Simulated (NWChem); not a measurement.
# C2H2O (ethenone): r2SCAN/pcseg-0

Aim: the vertical ionisation energy of C2H2O (ethenone) at r2SCAN/pcseg-0, from 2 runs. 

Program for the calculation: NWChem 7.3.0.

**The experiment to reproduce.**

From NIST CCCBDB, for the gas: dipole moment 1.42 D.

The results are compared with them further down.

## 1. Starting point

The species is C2H2O (5 atoms), meant as a singlet with charge 0. SMILES: `C=C=O`. Geometry: relaxed at PBE0-D4/def2-TZVP.

Bond lengths: C1–C2 1.307 Å, C2–O3 1.156 Å, C1–H4 1.080 Å, C1–H5 1.080 Å. Angles: C1–C2–O3 180.0°, C2–C1–H4 119.5°, C2–C1–H5 119.5°, H4–C1–H5 121.1°.

## 2. A single-point energy at r2SCAN/pcseg-0

c2h2o.nw reads:

```
start c2h2o
title "C2H2O"
memory total 2200 mb
charge 0

geometry noautosym nocenter noautoz
  C    -0.361800    0.279000   -0.270700
  C     0.535300   -0.429800    0.362500
  O     1.329000   -1.057000    0.922700
  H    -1.204100   -0.217300   -0.729100
  H    -0.248500    1.351400   -0.326800
end

basis spherical bse
  * library pcseg-0
end

dft
  xc r2scan
  grid fine
  convergence energy 1e-08
  iterations 100
  mulliken
  noprint "final vectors analysis"
end

task dft energy
```

Command:

```bash
$ nwchem c2h2o.nw > c2h2o.out
```

What it wrote:

```text
[...]
          Wavefunction type:  closed shell.
          No. of atoms     :     5
          No. of electrons :    22
[...]
          Charge           :     0
          Spin multiplicity:     1
[...]
          AO basis - number of functions:    31
[...]
              XC Information
              --------------
                      r^2SCAN Method XC Functional
               r^2SCAN metaGGA Exchange Functional  1.000
                     r^2SCAN Correlation Potential  1.000
[...]
 d= 0,ls=0.0,diis     1   -151.9988577539 -2.11D+02  4.21D-02  6.39D-01     0.5
[...]
 d= 0,ls=0.0,diis    10   -152.0815693052 -9.90D-09  1.76D-06  1.16D-08     3.1
         Total DFT energy =     -152.081569305202
      One electron energy =     -321.463354937847
           Coulomb energy =      130.512567404330
    Exchange-Corr. energy =      -19.920280041606
 Nuclear repulsion energy =       58.789498269921
[...]
      Total Density - Mulliken Population Analysis
     ---------------------------------------------
    Atom       Charge   Shell Charges
 -----------   ------   -------------------------------------------------------
    1 C    6     6.43   1.98  0.81  0.25  1.52  1.87
    2 C    6     5.68   1.98  0.86  0.25  1.47  1.12
    3 O    8     8.44   1.98  1.02  0.98  2.03  2.42
    4 H    1     0.72   0.56  0.16
    5 H    1     0.72   0.56  0.16
[...]
```

Run time: 3.9 s. Hardware: 1 thread of Intel Xeon Platinum 8259CL at 2.50GHz (Skylake/Cascade Lake), shared host; peak memory 0.11 GiB.

## 3. The doublet cation, same level

c2h2o.nw reads:

```
start c2h2o
title "C2H2O energy"
memory 2200 mb
charge 1
geometry units angstrom noautosym nocenter noautoz
   C       -0.361800       0.279000      -0.270700
   C        0.535300      -0.429800       0.362500
   O        1.329000      -1.057000       0.922700
   H       -1.204100      -0.217300      -0.729100
   H       -0.248500       1.351400      -0.326800
end
basis spherical bse
   * library pcseg-0
end
dft
   xc r2scan
   mult 2
   grid fine
   convergence energy 1e-08
   maxiter 100
   mulliken
   noprint "final vectors analysis"
end
task dft energy
```

Command:

```bash
$ nwchem c2h2o.nw > c2h2o.out
```

What it wrote:

```text
[...]
          Wavefunction type:  spin polarized.
          No. of atoms     :     5
          No. of electrons :    21
[...]
          Charge           :     1
          Spin multiplicity:     2
[...]
          AO basis - number of functions:    31
[...]
              XC Information
              --------------
                      r^2SCAN Method XC Functional
               r^2SCAN metaGGA Exchange Functional  1.000
                     r^2SCAN Correlation Potential  1.000
[...]
 d= 0,ls=0.0,diis     1   -151.5376498037 -2.10D+02  4.11D-02  3.98D-01     0.6
[...]
 d= 0,ls=0.0,diis    13   -151.7180818836 -1.12D-09  6.88D-07  4.46D-10     8.4
[...]
         Total DFT energy =     -151.718081883643
      One electron energy =     -314.218197796191
           Coulomb energy =      123.269505769088
    Exchange-Corr. energy =      -19.558888126461
 Nuclear repulsion energy =       58.789498269921
[...]
      Total Density - Mulliken Population Analysis
     ---------------------------------------------
    Atom       Charge   Shell Charges
 -----------   ------   -------------------------------------------------------
    1 C    6     6.09   1.98  0.89  0.24  1.48  1.49
    2 C    6     5.57   1.98  0.89  0.22  1.48  1.00
    3 O    8     8.17   1.98  1.07  0.94  1.98  2.19
    4 H    1     0.59   0.54  0.05
    5 H    1     0.59   0.54  0.05
[...]
      <S2> =      0.7597 (Exact =     0.7500)
[...]
```

Wall time 9.3 s (1 thread of Intel Xeon Platinum 8259CL at 2.50GHz (Skylake/Cascade Lake), shared host); peak memory 0.11 GiB.

## 4. Summary of results

Level: r2SCAN/pcseg-0.

| quantity | value |
| --- | --- |
| singlet C2H2O: total energy | -152.08157 Eh |
| singlet C2H2O: dipole moment | 1.61 D |
| doublet cation: total energy | -151.71808 Eh |
| doublet cation: ⟨S²⟩ | 0.760 |
| vertical ionisation energy (to the doublet cation) | 9.891 eV |

**Reading.** Removing an electron at fixed nuclei costs 9.89 eV (228 kcal/mol). At r2SCAN/pcseg-0: Experiment gives 1.42 D for the dipole moment (NIST CCCBDB), so the computed value is 0.19 D (14 %) too high. Mulliken charges (doublet cation) run from -0.17 on O3 to +0.43 on C2.
